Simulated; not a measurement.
# CHN with CH₃Cl: structure and interaction energy, part 2 of 4

Gaussian basis. The steps go on from the part before.

**8. wB97X-V/def2-TZVPPD**

The inputs:

ab/in.yaml

```yaml
crystal:
  periodic: [false, false, false]
  atoms:
    - {symbol: C, position_ang: [0.189317, -0.199516, -2.207509]}
    - {symbol: N, position_ang: [1.097923, 0.482875, -2.059425]}
    - {symbol: H, position_ang: [-0.661146, -0.835374, -2.327868]}
    - {symbol: C, position_ang: [-0.014733, 0.198718, 1.371443]}
    - {symbol: Cl, position_ang: [-1.312981, -0.840916, 0.742954]}
    - {symbol: H, position_ang: [0.603831, 0.519674, 0.536636]}
    - {symbol: H, position_ang: [0.569776, -0.379846, 2.082244]}
    - {symbol: H, position_ang: [-0.471987, 1.054386, 1.861724]}
basis:
  gaussian: {orbitals: "def2-TZVPPD.json"}
hamiltonian: {xc: {name: wB97X-V}}
```

a/in.yaml

```yaml
crystal:
  periodic: [false, false, false]
  atoms:
    - {symbol: C, position_ang: [0.189317, -0.199516, -2.207509]}
    - {symbol: N, position_ang: [1.097923, 0.482875, -2.059425]}
    - {symbol: H, position_ang: [-0.661146, -0.835374, -2.327868]}
basis:
  gaussian:
    orbitals: "def2-TZVPPD.json"
    ghost_atoms:
      - {symbol: C, position_ang: [-0.014733, 0.198718, 1.371443]}
      - {symbol: Cl, position_ang: [-1.312981, -0.840916, 0.742954]}
      - {symbol: H, position_ang: [0.603831, 0.519674, 0.536636]}
      - {symbol: H, position_ang: [0.569776, -0.379846, 2.082244]}
      - {symbol: H, position_ang: [-0.471987, 1.054386, 1.861724]}
hamiltonian: {xc: {name: wB97X-V}}
```

b/in.yaml

```yaml
crystal:
  periodic: [false, false, false]
  atoms:
    - {symbol: C, position_ang: [-0.014733, 0.198718, 1.371443]}
    - {symbol: Cl, position_ang: [-1.312981, -0.840916, 0.742954]}
    - {symbol: H, position_ang: [0.603831, 0.519674, 0.536636]}
    - {symbol: H, position_ang: [0.569776, -0.379846, 2.082244]}
    - {symbol: H, position_ang: [-0.471987, 1.054386, 1.861724]}
basis:
  gaussian:
    orbitals: "def2-TZVPPD.json"
    ghost_atoms:
      - {symbol: C, position_ang: [0.189317, -0.199516, -2.207509]}
      - {symbol: N, position_ang: [1.097923, 0.482875, -2.059425]}
      - {symbol: H, position_ang: [-0.661146, -0.835374, -2.327868]}
hamiltonian: {xc: {name: wB97X-V}}
```

The same command starts each run, in its folder.

Run with:

```console
> dft run in.yaml --threads 4 --pin off --events-out ev --progress --plain --max-ram 9574MiB
```

ab printed (excerpt; [...] marks lines left out):

```text
Functional definition: wB97X-V
  name "wB97X-V"
  cite "Mardirossian & Head-Gordon, Phys. Chem. Chem. Phys. 16, 9904 (2014) doi:10.1039/C3CP54374A"
  cite "Becke, J. Chem. Phys. 107, 8554 (1997) doi:10.1063/1.475007"
  cite "Vydrov & Van Voorhis, J. Chem. Phys. 133, 244103 (2010) doi:10.1063/1.3521275"
[...]
      + integral(e_c_pw_opposite_spin*poly(b97_u_opposite, cos0, cos1)) + vv10(b, c)
1090 factors; their error is unknown
294 factors; integrals over basis functions are off by at most 2.0e-5 eV
[...]
mean field -16149.79200525 eV, -593.4939094707 hartree, gradient 5.7e-5 eV, S^2 0.000000; 0 other end points of the search recorded, 0 dependent functions left out
reference -16149.79200255 eV, -593.4939093716 hartree; 20, 20 occupied and 210, 210 virtual orbitals, 1090 factors
Total energy: -16149.79200255 eV, -593.4939093716 hartree
```

Log of a (excerpt; [...] marks lines left out):

```text
[... 5 set-up lines as earlier in the session ...]
[...]
      + integral(e_c_pw_opposite_spin*poly(b97_u_opposite, cos0, cos1)) + vv10(b, c)
1047 factors; their error is unknown
287 factors; integrals over basis functions are off by at most 3.5e-5 eV
[...]
mean field -2542.36509937 eV, -93.4301941248 hartree, gradient 6.4e-5 eV, S^2 0.000000; 0 other end points of the search recorded, 0 dependent functions left out
reference -2542.36509779 eV, -93.4301940668 hartree; 7, 7 occupied and 223, 223 virtual orbitals, 1047 factors
Total energy: -2542.36509779 eV, -93.4301940668 hartree
```

b printed (excerpt; [...] marks lines left out):

```text
[... 5 set-up lines as earlier in the session ...]
[...]
      + integral(e_c_pw_opposite_spin*poly(b97_u_opposite, cos0, cos1)) + vv10(b, c)
1063 factors; their error is unknown
288 factors; integrals over basis functions are off by at most 3.6e-5 eV
[...]
mean field -13607.29139006 eV, -500.0587352313 hartree, gradient 1.2e-5 eV, S^2 0.000000; 0 other end points of the search recorded, 0 dependent functions left out
reference -13607.29138760 eV, -500.0587351411 hartree; 13, 13 occupied and 217, 217 virtual orbitals, 1063 factors
Total energy: -13607.29138760 eV, -500.0587351411 hartree
```

They took 4.7 s (ab), 4 s (a), 4 s (b) on 4 threads of Arm Neoverse V1, shared host; peak memory 0.51 GiB.

E(ab) − E(a) − E(b) = -136 meV.

**9. wB97M-V/def2-TZVPPD**

Each input of step 8 (ab, a, b) changes in the same lines:

```diff
-hamiltonian: {xc: {name: wB97X-V}}
+hamiltonian: {xc: {name: wB97M-V}}
```

Each run has its own folder and the same command.

Run with:

```console
> dft run in.yaml --threads 4 --pin off --events-out ev --progress --plain --max-ram 9574MiB
```

Output in ab (excerpt; [...] marks lines left out):

```text
Functional definition: wB97M-V
  name "wB97M-V"
  cite "Mardirossian & Head-Gordon, J. Chem. Phys. 144, 214110 (2016) doi:10.1063/1.4952647"
[... 2 set-up lines as earlier in the session ...]
  # Of w^i u^j: cxij and so on, Table III.
[...]
  gx(w, u) = 1 - cx + cx01*u + cx10*w
[...]
      + integral(e_c_pw_mod_opposite_spin*gos(b97_w_opposite, b97_u_opposite)) + vv10(b, c)
1090 factors; their error is unknown
294 factors; integrals over basis functions are off by at most 2.0e-5 eV
[...]
mean field -16150.64822384 eV, -593.5253749237 hartree, gradient 4.4e-5 eV, S^2 0.000000; 0 other end points of the search recorded, 0 dependent functions left out
reference -16150.64829319 eV, -593.5253774720 hartree; 20, 20 occupied and 210, 210 virtual orbitals, 1090 factors
Total energy: -16150.64829319 eV, -593.5253774720 hartree
```

Output in a (excerpt; [...] marks lines left out):

```text
[... 5 set-up lines as earlier in the session ...]
  # Of w^i u^j: cxij and so on, Table III.
[...]
  gx(w, u) = 1 - cx + cx01*u + cx10*w
[...]
      + integral(e_c_pw_mod_opposite_spin*gos(b97_w_opposite, b97_u_opposite)) + vv10(b, c)
1047 factors; their error is unknown
287 factors; integrals over basis functions are off by at most 3.5e-5 eV
[...]
mean field -2542.44551000 eV, -93.4331491612 hartree, gradient 1.2e-5 eV, S^2 0.000000; 0 other end points of the search recorded, 0 dependent functions left out
reference -2542.44555116 eV, -93.4331506735 hartree; 7, 7 occupied and 223, 223 virtual orbitals, 1047 factors
Total energy: -2542.44555116 eV, -93.4331506735 hartree
```

Log of b (excerpt; [...] marks lines left out):

```text
[... 5 set-up lines as earlier in the session ...]
  # Of w^i u^j: cxij and so on, Table III.
[...]
  gx(w, u) = 1 - cx + cx01*u + cx10*w
[...]
      + integral(e_c_pw_mod_opposite_spin*gos(b97_w_opposite, b97_u_opposite)) + vv10(b, c)
1063 factors; their error is unknown
288 factors; integrals over basis functions are off by at most 3.6e-5 eV
[...]
mean field -13608.06819052 eV, -500.0872821216 hartree, gradient 6.6e-5 eV, S^2 0.000000; 0 other end points of the search recorded, 0 dependent functions left out
reference -13608.06825491 eV, -500.0872844879 hartree; 13, 13 occupied and 217, 217 virtual orbitals, 1063 factors
Total energy: -13608.06825491 eV, -500.0872844879 hartree
```

Wall times: 6 s (ab), 4.9 s (a), 4.8 s (b) on 4 threads of Arm Neoverse V1, shared host; peak memory 0.52 GiB.

Interaction energy, ab − a − b: -134 meV.

**10. B2PLYP/def2-TZVPPD**

The same edit goes into each in.yaml of step 9 (ab, a, b):

```diff
-hamiltonian: {xc: {name: wB97M-V}}
+hamiltonian: {xc: {name: B2PLYP}}
```

Each run has its own folder and the same command.

Run with:

```console
> dft run in.yaml --threads 4 --pin off --events-out ev --progress --plain --max-ram 9574MiB
```

Log of ab (excerpt; [...] marks lines left out):

```text
Functional definition: B2PLYP
  name "B2PLYP"
  cite "Grimme, J. Chem. Phys. 124, 034108 (2006) doi:10.1063/1.2148954"
[... 2 set-up lines as earlier in the session ...]
[...]
1340 factors; integrals over basis functions are off by at most 8.6e-4 eV
[...]
mean field -16139.83302435 eV, -593.1279236732 hartree, gradient 9.0e-6 eV, S^2 0.000000; 0 other end points of the search recorded, 0 dependent functions left out
8 core orbitals not correlated: weight in the atoms' cores, before any rotation towards them, 1.000 or more for the frozen orbitals, at most 0.000 for the correlated occupied ones
reference -16139.83320372 eV, -593.1279302648 hartree; 12, 12 occupied and 210, 210 virtual orbitals, 1340 factors
second order -24.12556577 eV of doubles, -0.00000000 eV of singles
Total energy: -16146.34710648 eV, -593.3673117758 hartree
```

a printed (excerpt; [...] marks lines left out):

```text
[... 5 set-up lines as earlier in the session ...]
[...]
1344 factors; integrals over basis functions are off by at most 8.6e-4 eV
[...]
mean field -2538.22753278 eV, -93.2781413574 hartree, gradient 6.8e-6 eV, S^2 0.000000; 0 other end points of the search recorded, 0 dependent functions left out
2 core orbitals not correlated: weight in the atoms' cores, before any rotation towards them, 1.000 or more for the frozen orbitals, at most 0.000 for the correlated occupied ones
reference -2538.22765200 eV, -93.2781457386 hartree; 5, 5 occupied and 223, 223 virtual orbitals, 1344 factors
second order -11.65827347 eV of doubles, -0.00000000 eV of singles
Total energy: -2541.37538584 eV, -93.3938228235 hartree
```

Log of b (excerpt; [...] marks lines left out):

```text
[... 5 set-up lines as earlier in the session ...]
[...]
1341 factors; integrals over basis functions are off by at most 8.8e-4 eV
[...]
mean field -13601.53892952 eV, -499.8473362056 hartree, gradient 3.4e-6 eV, S^2 0.000000; 0 other end points of the search recorded, 0 dependent functions left out
6 core orbitals not correlated: weight in the atoms' cores, before any rotation towards them, 1.000 or more for the frozen orbitals, at most 0.000 for the correlated occupied ones
reference -13601.53907793 eV, -499.8473416597 hartree; 7, 7 occupied and 217, 217 virtual orbitals, 1341 factors
second order -12.37316595 eV of doubles, -0.00000000 eV of singles
Total energy: -13604.87983274 eV, -499.9701121343 hartree
```

Wall times: 4.2 s (ab), 2.8 s (a), 3.2 s (b) on 4 threads of Arm Neoverse V1, shared host; peak memory 0.54 GiB.

Interaction energy, ab − a − b: -92 meV.

**11. BLYP-D4/def2-TZVPPD**

The same edit goes into each in.yaml of step 10 (ab, a, b):

```diff
-hamiltonian: {xc: {name: B2PLYP}}
+hamiltonian: {xc: {name: BLYP}, dispersion: d4}
```

The same command starts each run, in its folder.

Run with:

```console
> dft run in.yaml --threads 4 --pin off --events-out ev --progress --plain --max-ram 9574MiB
```

ab printed (excerpt; [...] marks lines left out):

```text
Functional definition: BLYP
  name "BLYP"
[... 2 set-up lines as earlier in the session ...]
[...]
1087 factors; their error is unknown
[...]
mean field -16151.52697275 eV, -593.5576683505 hartree, gradient 6.9e-5 eV, S^2 0.000000; 0 other end points of the search recorded, 0 dependent functions left out
reference -16151.52735634 eV, -593.5576824469 hartree; 20, 20 occupied and 210, 210 virtual orbitals, 1087 factors
Total energy: -16151.77387182 eV, -593.5667417240 hartree
```

Output in a (excerpt; [...] marks lines left out):

```text
[... 4 set-up lines as earlier in the session ...]
[...]
1047 factors; their error is unknown
[...]
mean field -2542.73847817 eV, -93.4439155427 hartree, gradient 4.8e-5 eV, S^2 0.000000; 0 other end points of the search recorded, 0 dependent functions left out
reference -2542.73873886 eV, -93.4439251227 hartree; 7, 7 occupied and 223, 223 virtual orbitals, 1047 factors
Total energy: -2542.78266787 eV, -93.4455394842 hartree
```

Log of b (excerpt; [...] marks lines left out):

```text
[... 4 set-up lines as earlier in the session ...]
[...]
1060 factors; their error is unknown
[...]
mean field -13608.74928552 eV, -500.1123119014 hartree, gradient 6.9e-5 eV, S^2 0.000000; 0 other end points of the search recorded, 0 dependent functions left out
reference -13608.74961486 eV, -500.1123240044 hartree; 13, 13 occupied and 217, 217 virtual orbitals, 1060 factors
Total energy: -13608.86746281 eV, -500.1166548365 hartree
```

They took 1.8 s (ab), 1.2 s (a), 1.6 s (b) on 4 threads of Arm Neoverse V1, shared host.

Interaction energy, ab − a − b: -124 meV.

**12. revPBE-D4/def2-TZVPPD**

The same edit goes into each in.yaml of step 11 (ab, a, b):

```diff
-hamiltonian: {xc: {name: BLYP}, dispersion: d4}
+hamiltonian: {xc: {name: revPBE}, dispersion: d4}
```

The same command starts each run, in its folder.

Run with:

```console
> dft run in.yaml --threads 4 --pin off --events-out ev --progress --plain --max-ram 9574MiB
```

ab printed (excerpt; [...] marks lines left out):

```text
Functional definition: revPBE
  name "revPBE"
  cite "Zhang & Yang, Phys. Rev. Lett. 80, 890 (1998) doi:10.1103/PhysRevLett.80.890"
[... 1 set-up line as earlier in the session ...]
[...]
1087 factors; their error is unknown
[...]
mean field -16149.56932404 eV, -593.4857260873 hartree, gradient 3.4e-5 eV, S^2 0.000000; 0 other end points of the search recorded, 0 dependent functions left out
reference -16149.56939517 eV, -593.4857287010 hartree; 20, 20 occupied and 210, 210 virtual orbitals, 1087 factors
Total energy: -16149.92590007 eV, -593.4988300147 hartree
```

Log of a (excerpt; [...] marks lines left out):

```text
[... 4 set-up lines as earlier in the session ...]
[...]
1047 factors; their error is unknown
[...]
mean field -2542.61760811 eV, -93.4394736498 hartree, gradient 4.5e-5 eV, S^2 0.000000; 0 other end points of the search recorded, 0 dependent functions left out
reference -2542.61765138 eV, -93.4394752401 hartree; 7, 7 occupied and 223, 223 virtual orbitals, 1047 factors
Total energy: -2542.69226256 eV, -93.4422171502 hartree
```

Output in b (excerpt; [...] marks lines left out):

```text
[... 4 set-up lines as earlier in the session ...]
[...]
1060 factors; their error is unknown
[...]
mean field -13606.92171990 eV, -500.0451501035 hartree, gradient 6.2e-5 eV, S^2 0.000000; 0 other end points of the search recorded, 0 dependent functions left out
reference -13606.92178590 eV, -500.0451525291 hartree; 13, 13 occupied and 217, 217 virtual orbitals, 1060 factors
Total energy: -13607.11232394 eV, -500.0521546730 hartree
```

Times: 1.6 s (ab), 1.1 s (a), 1.4 s (b) on 4 threads of Arm Neoverse V1, shared host.

Interaction energy, ab − a − b: -121 meV.

**13. B97M-V/def2-TZVPPD**

Each input of step 12 (ab, a, b) changes in the same lines:

```diff
-hamiltonian: {xc: {name: revPBE}, dispersion: d4}
+hamiltonian: {xc: {name: B97M-V}}
```

Each run has its own folder and the same command.

Run with:

```console
> dft run in.yaml --threads 4 --pin off --events-out ev --progress --plain --max-ram 9574MiB
```

ab printed (excerpt; [...] marks lines left out):

```text
Functional definition: B97M-V
  name "B97M-V"
  cite "Mardirossian & Head-Gordon, J. Chem. Phys. 142, 074111 (2015) doi:10.1063/1.4907719"
[... 2 set-up lines as earlier in the session ...]
  # Of w^i u^j: cxij and so on, Table III.
[...]
  gx(w, u) = cx00 + cx01*u + cx02*u^2 + (cx10 + cx11*u)*w
[...]
  gos(w, u) = cos00 + cos01*u + cos03*u^3 + cos10*w + cos32*w^3*u^2
[...]
      + integral(e_c_pw_mod_opposite_spin*gos(b97_w_opposite, b97_u_opposite)) + vv10(b, c)
1087 factors; their error is unknown
[...]
mean field -16149.28174926 eV, -593.4751579089 hartree, gradient 3.6e-5 eV, S^2 0.000000; 0 other end points of the search recorded, 0 dependent functions left out
reference -16149.28182955 eV, -593.4751608595 hartree; 20, 20 occupied and 210, 210 virtual orbitals, 1087 factors
Total energy: -16149.28182955 eV, -593.4751608595 hartree
```

a printed (excerpt; [...] marks lines left out):

```text
[... 5 set-up lines as earlier in the session ...]
  # Of w^i u^j: cxij and so on, Table III.
[...]
  gx(w, u) = cx00 + cx01*u + cx02*u^2 + (cx10 + cx11*u)*w
[...]
  gos(w, u) = cos00 + cos01*u + cos03*u^3 + cos10*w + cos32*w^3*u^2
[...]
      + integral(e_c_pw_mod_opposite_spin*gos(b97_w_opposite, b97_u_opposite)) + vv10(b, c)
1047 factors; their error is unknown
[...]
mean field -2542.94272076 eV, -93.4514213194 hartree, gradient 2.2e-5 eV, S^2 0.000000; 0 other end points of the search recorded, 0 dependent functions left out
reference -2542.94276827 eV, -93.4514230653 hartree; 7, 7 occupied and 223, 223 virtual orbitals, 1047 factors
Total energy: -2542.94276827 eV, -93.4514230653 hartree
```

Log of b (excerpt; [...] marks lines left out):

```text
[... 5 set-up lines as earlier in the session ...]
  # Of w^i u^j: cxij and so on, Table III.
[...]
  gx(w, u) = cx00 + cx01*u + cx02*u^2 + (cx10 + cx11*u)*w
[...]
  gos(w, u) = cos00 + cos01*u + cos03*u^3 + cos10*w + cos32*w^3*u^2
[...]
      + integral(e_c_pw_mod_opposite_spin*gos(b97_w_opposite, b97_u_opposite)) + vv10(b, c)
1060 factors; their error is unknown
[...]
mean field -13606.20289976 eV, -500.0187339505 hartree, gradient 2.8e-5 eV, S^2 0.000000; 0 other end points of the search recorded, 0 dependent functions left out
reference -13606.20297343 eV, -500.0187366578 hartree; 13, 13 occupied and 217, 217 virtual orbitals, 1060 factors
Total energy: -13606.20297343 eV, -500.0187366578 hartree
```

Times: 7 s (ab), 4.2 s (a), 6 s (b) on 4 threads of Arm Neoverse V1, shared host.

Interaction energy, ab − a − b: -136 meV.

**14. HSE06-D4/def2-TZVPPD**

Each input of step 13 (ab, a, b) changes in the same lines:

```diff
-hamiltonian: {xc: {name: B97M-V}}
+hamiltonian: {xc: hse06, dispersion: d4}
```

Each run has its own folder and the same command.

Run with:

```console
> dft run in.yaml --threads 4 --pin off --events-out ev --progress --plain --max-ram 9574MiB
```

ab printed (excerpt; [...] marks lines left out):

```text
Functional definition: HSE06
  name "HSE06"
  cite "Heyd, Scuseria & Ernzerhof, J. Chem. Phys. 118, 8207 (2003) doi:10.1063/1.1564060"
  cite "Krukau, Vydrov, Izmaylov & Scuseria, J. Chem. Phys. 125, 224106 (2006) doi:10.1063/1.2404663"
  cite "Heyd & Scuseria, J. Chem. Phys. 120, 7274 (2004) doi:10.1063/1.1668634"
  cite "Ernzerhof & Perdew, J. Chem. Phys. 109, 3313 (1998) doi:10.1063/1.476928"
[...]
1097 factors; their error is unknown
100 factors; integrals over basis functions are off by at most 1.1e-5 eV
[...]
mean field -16143.74114477 eV, -593.2715444496 hartree, gradient 3.3e-5 eV, S^2 0.000000; 0 other end points of the search recorded, 0 dependent functions left out
reference -16143.74120089 eV, -593.2715465119 hartree; 20, 20 occupied and 210, 210 virtual orbitals, 1097 factors
Total energy: -16143.83189572 eV, -593.2748794854 hartree
```

Output in a (excerpt; [...] marks lines left out):

```text
[... 6 set-up lines as earlier in the session ...]
[...]
1047 factors; their error is unknown
100 factors; integrals over basis functions are off by at most 1.7e-5 eV
[...]
mean field -2539.94195902 eV, -93.3411453596 hartree, gradient 7.0e-5 eV, S^2 0.000000; 0 other end points of the search recorded, 0 dependent functions left out
reference -2539.94199189 eV, -93.3411465673 hartree; 7, 7 occupied and 223, 223 virtual orbitals, 1047 factors
Total energy: -2539.95568915 eV, -93.3416499324 hartree
```

Log of b (excerpt; [...] marks lines left out):

```text
[... 6 set-up lines as earlier in the session ...]
[...]
1070 factors; their error is unknown
97 factors; integrals over basis functions are off by at most 1.1e-5 eV
[...]
mean field -13603.70016496 eV, -499.9267601431 hartree, gradient 5.6e-5 eV, S^2 0.000000; 0 other end points of the search recorded, 0 dependent functions left out
reference -13603.70021569 eV, -499.9267620075 hartree; 13, 13 occupied and 217, 217 virtual orbitals, 1070 factors
Total energy: -13603.73783759 eV, -499.9281445867 hartree
```

They took 2.2 s (ab), 1.3 s (a), 1.8 s (b) on 4 threads of Arm Neoverse V1, shared host.

Interaction energy, ab − a − b: -138 meV.

(Continued in part 3 of 4.)
